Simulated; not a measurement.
# MgNaH (singlet): correlated methods under varied settings at distance Mg2–H3 = 1.427 Å

What do other methods and options give for MgNaH (singlet) at this geometry, and how long do they take?

The runs use an electronic-structure code, Gaussian basis; the settings change from run to run.

42 further runs of the same task are left out: 22 for a known fault of the program, 13 that didn't finish, 7 set aside as unsound or not needed.

### 1 The system

The geometry derives from a PBE0/def2-TZVP stationary point (not a proven minimum). One bond is set to the value named and the two fragments are kept rigid.

3 atoms, charge 0, spin multiplicity 1.

Atoms are counted from 1 here; the program's logs count them from 0.

Bond lengths: Na1–Mg2 3.016 Å, Mg2–H3 1.427 Å. Angles: Na1–Mg2–H3 180.0°.

### 2 CISD/6-31G

Contents of in.yaml:

```yaml
crystal:
  periodic: [false, false, false]
  atoms:
    - {symbol: Na, position_ang: [0.000000, 0.000000, 2.486400]}
    - {symbol: Mg, position_ang: [0.000000, 0.000000, -0.529700]}
    - {symbol: H, position_ang: [0.000000, 0.000000, -1.956700]}
basis:
  gaussian: {orbitals: 6-31G}
correlation: {active_space: {ras: {orbitals: [12, 0, 16], electrons: 24, max_holes: 2, max_particles: 2}, fixed_orbitals: true}}
```

Launch:

```console
$ dft run in.yaml --threads 1 --pin off --events-out ev --progress --plain --max-ram 2393MiB
```

The program printed:

```text
Functional definition: HF
  name "HF"
  cite "Fock, Z. Phys. 61, 126 (1930) doi:10.1007/BF01340294"
  parent pbe
  exchange = exact_x
  correlation = 0
296 factors; integrals over basis functions are off by at most 1.4e-4 eV
mean field evaluation 1: about -9849.1191 eV, gradient 5.8e0 eV
mean field evaluation 2: about -9849.1473 eV, gradient 5.9e0 eV
mean field evaluation 4: about -9849.5230 eV, gradient 2.6e-1 eV
mean field evaluation 8: about -9849.5238 eV, gradient 9.4e-4 eV
mean field -9849.52380468 eV, -361.9633235749 hartree, gradient 2.1e-6 eV, S^2 0.000000; 0 other end points of the search recorded, 0 dependent functions left out
reference -9849.52380468 eV, -361.9633235749 hartree; 12, 12 occupied and 16, 16 virtual orbitals, 296 factors
state -9850.70663867 eV, -362.0067919224 hartree
Total energy: -9850.70663867 eV, -362.0067919224 hartree
```

It took 1.4 s on 1 thread of Arm Neoverse V1, shared host.

From the report: 16,001 determinants.

### 3 BCCD(T) on UHF/def2-mTZVP

Contents of in.yaml:

```yaml
crystal:
  periodic: [false, false, false]
  atoms:
    - {symbol: Na, position_ang: [0.000000, 0.000000, 2.486400]}
    - {symbol: Mg, position_ang: [0.000000, 0.000000, -0.529700]}
    - {symbol: H, position_ang: [0.000000, 0.000000, -1.956700]}
basis:
  gaussian: {orbitals: def2-mTZVP}
magnetization: {spin_polarized: true, initial_magnetization: 0}
correlation: {method: bccd_t, electrons: outside_noble_gas}
accuracy: high
output: {forces: true}
```

Same command.

The program printed, shortened:

```text
Functional definition: HF
  name "HF"
  cite "Fock, Z. Phys. 61, 126 (1930) doi:10.1007/BF01340294"
  parent pbe
[...]
579 factors; integrals over basis functions are off by at most 5.5e-9 eV
[...]
mean field -9850.09905231 eV, -361.9844635354 hartree, gradient 5.3e-8 eV, S^2 0.000000; 8 other end points of the search recorded, 0 dependent functions left out
determinant -9850.09905231 eV, -361.9844635354 hartree, with singles and doubles -9851.14911781 eV, -362.0230527309 hartree
determinant -9848.16613754 eV, -361.9134302278 hartree, with singles and doubles -9849.17091679 eV, -361.9503551841 hartree
determinant -9847.55620673 eV, -361.8910156841 hartree, with singles and doubles -9848.64838339 eV, -361.9311524359 hartree
10 core orbitals not correlated: weight in the atoms' cores, before any rotation towards them, 1.000 or more for the frozen orbitals, at most 0.000 for the correlated occupied ones
reference -9850.09905231 eV, -361.9844635354 hartree; 2, 2 occupied and 19, 19 virtual orbitals, 579 factors
second order -0.70049111 eV of doubles, -0.00000000 eV of singles
cycle   1  -1.04329488 eV  change   -2.3e-2 eV  update   1.4e-2
[...]
cycle  23  -1.04814515 eV  change  -1.7e-10 eV  update  1.9e-10
perturbative correction -0.01182605 eV, -0.0004345994 hartree
[...]
Total energy: -9851.15902351 eV, -362.0234167586 hartree
Atom 0 at     0.000000     0.000000     2.486400 Å, force     0.000000    -0.000000     0.102444 eV/Å
Atom 1 at     0.000000     0.000000    -0.529700 Å, force    -0.000000    -0.000000     4.860380 eV/Å
Atom 2 at     0.000000     0.000000    -1.956700 Å, force     0.000000     0.000000    -4.962824 eV/Å
Dipole moment:    -0.000000     0.000000     0.794796 e Å
```

Run time: 1.8 s. Hardware: 1 thread of Arm Neoverse V1, shared host.

From the report: ⟨S²⟩ of the determinant 0.000 (pure singlet: 0.00); correlation -1.0600 eV; largest double amplitude 0.10.

### 4 CCSD(T) on RHF/def2-mTZVP

Contents of in.yaml:

```yaml
crystal:
  periodic: [false, false, false]
  atoms:
    - {symbol: Na, position_ang: [0.000000, 0.000000, 2.486400]}
    - {symbol: Mg, position_ang: [0.000000, 0.000000, -0.529700]}
    - {symbol: H, position_ang: [0.000000, 0.000000, -1.956700]}
basis:
  gaussian: {orbitals: def2-mTZVP}
magnetization: {spin_polarized: false}
hamiltonian: {pseudopotentials: {relativity: none}}
correlation: {method: ccsd_t, electrons: all}
scf: {lower_state_search: off}
```

Same command.

The program printed, shortened:

```text
Functional definition: HF
  name "HF"
  cite "Fock, Z. Phys. 61, 126 (1930) doi:10.1007/BF01340294"
  parent pbe
[...]
343 factors; integrals over basis functions are off by at most 3.9e-4 eV
[...]
mean field -9850.09903128 eV, -361.9844627625 hartree, gradient 3.0e-6 eV, S^2 0.000000; 0 other end points of the search recorded, 0 dependent functions left out
reference -9850.09903128 eV, -361.9844627625 hartree; 12, 12 occupied and 19, 19 virtual orbitals, 343 factors
second order -4.74228284 eV of doubles, -0.00000000 eV of singles
cycle   1  -4.94256954 eV  change   -2.0e-1 eV  update   6.6e-2
[...]
cycle   9  -5.15127152 eV  change   -1.4e-5 eV  update   2.6e-5
perturbative correction -0.08562553 eV, -0.0031466801 hartree
Total energy: -9855.33592833 eV, -362.1769151794 hartree
Checks for a lower state left out: stability, starts, cluster_reference, orbital_swaps, neighbouring_geometries, increment
```

Run time: 0.33 s. Hardware: 1 thread of Arm Neoverse V1, shared host.

From the report: correlation -5.2369 eV; T1 0.013; largest double amplitude 0.10.

### 5 BCCD on RHF/cc-pVTZ

Contents of in.yaml:

```yaml
crystal:
  periodic: [false, false, false]
  atoms:
    - {symbol: Na, position_ang: [0.000000, 0.000000, 2.486400]}
    - {symbol: Mg, position_ang: [0.000000, 0.000000, -0.529700]}
    - {symbol: H, position_ang: [0.000000, 0.000000, -1.956700]}
basis:
  gaussian: {orbitals: cc-pVTZ, fitting: {mean_field: def2-universal-jkfit}}
magnetization: {spin_polarized: false}
correlation: {method: bccd, electrons: outside_noble_gas}
scf: {lower_state_search: off}
```

Same command.

The program printed, shortened:

```text
Functional definition: HF
  name "HF"
  cite "Fock, Z. Phys. 61, 126 (1930) doi:10.1007/BF01340294"
  parent pbe
[...]
242 factors; integrals over basis functions are off by at most 1.2e0 eV
[...]
mean field -9850.70610898 eV, -362.0067724564 hartree, gradient 1.8e-6 eV, S^2 0.000000; 0 other end points of the search recorded, 0 dependent functions left out
10 core orbitals not correlated: weight in the atoms' cores, before any rotation towards them, 1.000 or more for the frozen orbitals, at most 0.000 for the correlated occupied ones
reference -9850.70610898 eV, -362.0067724564 hartree; 2, 2 occupied and 70, 70 virtual orbitals, 242 factors
second order -1.43429023 eV of doubles, -0.00000000 eV of singles
cycle   1  -1.75335976 eV  change   -3.2e-1 eV  update   6.9e-2
[...]
cycle  11  -1.93887033 eV  change    1.8e-6 eV  update   4.2e-6
Total energy: -9852.64497931 eV, -362.0780246270 hartree
Checks for a lower state left out: stability, starts, cluster_reference, orbital_swaps, neighbouring_geometries, increment
```

It took 0.54 s on 1 thread of Arm Neoverse V1, shared host.

From the report: correlation -1.9389 eV; largest double amplitude 0.05.

### 6 FCI/pcseg-2

Contents of in.yaml:

```yaml
crystal:
  periodic: [false, false, false]
  atoms:
    - {symbol: Na, position_ang: [0.000000, 0.000000, 2.486400]}
    - {symbol: Mg, position_ang: [0.000000, 0.000000, -0.529700]}
    - {symbol: H, position_ang: [0.000000, 0.000000, -1.956700]}
basis:
  gaussian: {orbitals: pcseg-2}
correlation: {method: fci, electrons: outside_noble_gas}
output: {forces: true}
```

Launched as before.

The program printed, shortened:

```text
Functional definition: HF
  name "HF"
  cite "Fock, Z. Phys. 61, 126 (1930) doi:10.1007/BF01340294"
  parent pbe
[...]
712 factors; integrals over basis functions are off by at most 2.2e-7 eV
[...]
mean field -9850.17409053 eV, -361.9872211391 hartree, gradient 1.4e-6 eV, S^2 0.000000; 0 other end points of the search recorded, 0 dependent functions left out
10 core orbitals not correlated: weight in the atoms' cores, before any rotation towards them, 1.000 or more for the frozen orbitals, at most 0.000 for the correlated occupied ones
reference -9850.17409053 eV, -361.9872211391 hartree; 2, 2 occupied and 40, 40 virtual orbitals, 712 factors
state -9851.90959595 eV, -362.0509997869 hartree
[...]
Total energy: -9851.90959595 eV, -362.0509997869 hartree
Atom 0 at     0.000000     0.000000     2.486400 Å, force    -0.000000    -0.000000     0.038558 eV/Å
Atom 1 at     0.000000     0.000000    -0.529700 Å, force     0.000000     0.000000     4.723566 eV/Å
Atom 2 at     0.000000     0.000000    -1.956700 Å, force    -0.000000    -0.000000    -4.762124 eV/Å
Dipole moment:    -0.000000     0.000000     1.000172 e Å
```

Run time: 3 s. Hardware: 1 thread of Arm Neoverse V1, shared host.

From the report: 195,273 determinants, symmetry A1.

### 7 HF/def2-SVP

Edit in.yaml of step 6 so:

```diff
@@ -7,4 +7,6 @@
 basis:
-  gaussian: {orbitals: pcseg-2}
-correlation: {method: fci, electrons: outside_noble_gas}
-output: {forces: true}
+  gaussian: {orbitals: def2-SVP}
+magnetization: {spin_polarized: true, initial_magnetization: 0}
+hamiltonian: {xc: hf}
+scf: {lower_state_search: light}
+output: {orbitals: {seedname: orbitals}}
```

Same command.

The program printed:

```text
Functional definition: HF
  name "HF"
  cite "Fock, Z. Phys. 61, 126 (1930) doi:10.1007/BF01340294"
  parent pbe
  exchange = exact_x
  correlation = 0
330 factors; integrals over basis functions are off by at most 1.0e-3 eV
mean field evaluation 1: about -9846.3170 eV, gradient 4.6e0 eV
mean field evaluation 2: about -9846.3723 eV, gradient 4.7e0 eV
mean field evaluation 4: about -9846.8008 eV, gradient 2.2e-1 eV
mean field evaluation 8: about -9846.8009 eV, gradient 6.8e-6 eV
mean field evaluation 16: about -9846.5377 eV, gradient 1.4e0 eV
mean field evaluation 32: about -9846.6877 eV, gradient 8.0e-1 eV
mean field evaluation 64: about -9842.2852 eV, gradient 7.2e0 eV
mean field -9846.80092698 eV, -361.8632596650 hartree, gradient 1.3e-6 eV, S^2 0.000000; 0 other end points of the search recorded, 0 dependent functions left out
reference -9846.80092698 eV, -361.8632596650 hartree; 12, 12 occupied and 26, 26 virtual orbitals, 330 factors
Total energy: -9846.80092698 eV, -361.8632596650 hartree
```

Wall time 0.33 s (1 thread of Arm Neoverse V1, shared host).

From the report: ⟨S²⟩ of the determinant 0.000 (pure singlet: 0.00).

### 8 HF/def2-SVPD

Contents of in.yaml:

```yaml
crystal:
  periodic: [false, false, false]
  atoms:
    - {symbol: Na, position_ang: [0.000000, 0.000000, 2.486400]}
    - {symbol: Mg, position_ang: [0.000000, 0.000000, -0.529700]}
    - {symbol: H, position_ang: [0.000000, 0.000000, -1.956700]}
basis:
  gaussian: {orbitals: def2-SVPD}
magnetization: {spin_polarized: false}
hamiltonian: {xc: hf}
output: {forces: true, orbitals: {seedname: orbitals}}
```

Launched as before.

The program printed, shortened:

```text
Functional definition: HF
  name "HF"
  cite "Fock, Z. Phys. 61, 126 (1930) doi:10.1007/BF01340294"
  parent pbe
[...]
393 factors; integrals over basis functions are off by at most 1.0e-3 eV
[...]
mean field -9846.81806192 eV, -361.8638893624 hartree, gradient 6.9e-5 eV, S^2 0.000000; 0 other end points of the search recorded, 0 dependent functions left out
[...]
reference -9846.81806192 eV, -361.8638893624 hartree; 12, 12 occupied and 35, 35 virtual orbitals, 393 factors
Total energy: -9846.81806192 eV, -361.8638893624 hartree
Atom 0 at     0.000000     0.000000     2.486400 Å, force     0.000000    -0.000000     0.256005 eV/Å
Atom 1 at     0.000000     0.000000    -0.529700 Å, force    -0.000000     0.000000     4.574030 eV/Å
Atom 2 at     0.000000     0.000000    -1.956700 Å, force     0.000000     0.000000    -4.830035 eV/Å
Dipole moment:    -0.000000     0.000000     1.096163 e Å
```

Wall time 0.24 s (1 thread of Arm Neoverse V1, shared host).

### 9 CCSD(T) on RHF/def2-mTZVP

Edit in.yaml of step 8 so:

```diff
@@ -7,5 +7,4 @@
 basis:
-  gaussian: {orbitals: def2-SVPD}
+  gaussian: {orbitals: def2-mTZVP, fitting: {mean_field: def2-universal-jkfit}}
 magnetization: {spin_polarized: false}
-hamiltonian: {xc: hf}
-output: {forces: true, orbitals: {seedname: orbitals}}
+correlation: {method: ccsd_t, electrons: valence}
```

Same command.

The program printed, shortened:

```text
Functional definition: HF
  name "HF"
  cite "Fock, Z. Phys. 61, 126 (1930) doi:10.1007/BF01340294"
  parent pbe
[...]
242 factors; integrals over basis functions are off by at most 7.8e-1 eV
[...]
mean field -9850.09927861 eV, -361.9844718518 hartree, gradient 1.3e-6 eV, S^2 0.000000; 0 other end points of the search recorded, 0 dependent functions left out
2 core orbitals not correlated: weight in the atoms' cores, before any rotation towards them, 1.000 or more for the frozen orbitals, at most 0.000 for the correlated occupied ones
reference -9850.09927861 eV, -361.9844718518 hartree; 10, 10 occupied and 19, 19 virtual orbitals, 242 factors
second order -4.69850505 eV of doubles, -0.00000000 eV of singles
cycle   1  -4.90599219 eV  change   -2.1e-1 eV  update   6.6e-2
[...]
cycle  10  -5.11504896 eV  change    1.1e-5 eV  update   1.0e-5
perturbative correction -0.08525466 eV, -0.0031330508 hartree
Total energy: -9855.29958222 eV, -362.1755794847 hartree
```

Run time: 0.3 s. Hardware: 1 thread of Arm Neoverse V1, shared host.

From the report: correlation -5.2003 eV; T1 0.014; largest double amplitude 0.10.

### 10 CCSD(T) on UHF/def2-TZVP

Contents of in.yaml:

```yaml
crystal:
  periodic: [false, false, false]
  atoms:
    - {symbol: Na, position_ang: [0.000000, 0.000000, 2.486400]}
    - {symbol: Mg, position_ang: [0.000000, 0.000000, -0.529700]}
    - {symbol: H, position_ang: [0.000000, 0.000000, -1.956700]}
basis:
  gaussian: {orbitals: def2-TZVP}
magnetization: {spin_polarized: true, initial_magnetization: 0}
correlation: {method: ccsd_t, electrons: outside_noble_gas}
```

Launched as before.

The program printed, shortened:

```text
Functional definition: HF
  name "HF"
  cite "Fock, Z. Phys. 61, 126 (1930) doi:10.1007/BF01340294"
  parent pbe
[...]
617 factors; integrals over basis functions are off by at most 8.5e-4 eV
[...]
mean field -9850.36741079 eV, -361.9943255278 hartree, gradient 2.8e-6 eV, S^2 0.000000; 6 other end points of the search recorded, 0 dependent functions left out
determinant -9850.36741079 eV, -361.9943255278 hartree, with singles and doubles -9852.17003342 eV, -362.0605706874 hartree
determinant -9848.56094283 eV, -361.9279390547 hartree, with singles and doubles -9850.01485426 eV, -361.9813693142 hartree
determinant -9848.37990955 eV, -361.9212862042 hartree, with singles and doubles -9850.17882316 eV, -361.9873950603 hartree
10 core orbitals not correlated: weight in the atoms' cores, before any rotation towards them, 1.000 or more for the frozen orbitals, at most 0.000 for the correlated occupied ones
reference -9850.36741079 eV, -361.9943255278 hartree; 2, 2 occupied and 58, 58 virtual orbitals, 617 factors
second order -1.27621438 eV of doubles, -0.00000000 eV of singles
cycle   1  -1.74971766 eV  change   -4.7e-2 eV  update   2.3e-2
[...]
cycle  10  -1.75925238 eV  change    2.3e-6 eV  update   4.0e-6
perturbative correction -0.02157784 eV, -0.0007929709 hartree
Total energy: -9852.14824101 eV, -362.0597698311 hartree
```

Run time: 3.1 s. Hardware: 1 thread of Arm Neoverse V1, shared host.

From the report: ⟨S²⟩ of the determinant 0.000 (pure singlet: 0.00); correlation -1.7808 eV; T1 0.011; largest double amplitude 0.08.

### 11 The runs in one table

Where basis and cores are those of an earlier FCI/cc-pVTZ run (-9852.6734 eV), and the state is the same kind, the miss against it is given.

```
                    level         correlated  functions  energy (eV)  from FCI (meV)    time
               CISD/6-31G                all         28   -9850.7066                   1.4 s
BCCD(T) on UHF/def2-mTZVP  outside noble gas         31   -9851.1590                   1.8 s
CCSD(T) on RHF/def2-mTZVP                all         31   -9855.3359                  0.33 s
      BCCD on RHF/cc-pVTZ  outside noble gas         82   -9852.6450            28.4  0.54 s
              FCI/pcseg-2  outside noble gas         52   -9851.9096                     3 s
              HF/def2-SVP                            38   -9846.8009                  0.33 s
             HF/def2-SVPD                            47   -9846.8181                  0.24 s
CCSD(T) on RHF/def2-mTZVP            valence         31   -9855.2996                   0.3 s
 CCSD(T) on UHF/def2-TZVP  outside noble gas         70   -9852.1482                   3.1 s
```

### 12 What came out

```
quantity                            value
    runs                                9
quickest             HF/def2-SVPD, 0.24 s
 slowest  CCSD(T) on UHF/def2-TZVP, 3.1 s
```

In words: Total energies in different bases, with other cores or another treatment of relativity can't be set against each other. CCSD(T) on UHF/def2-TZVP took 13 times as long as HF/def2-SVPD; the jobs differ in more than the method.
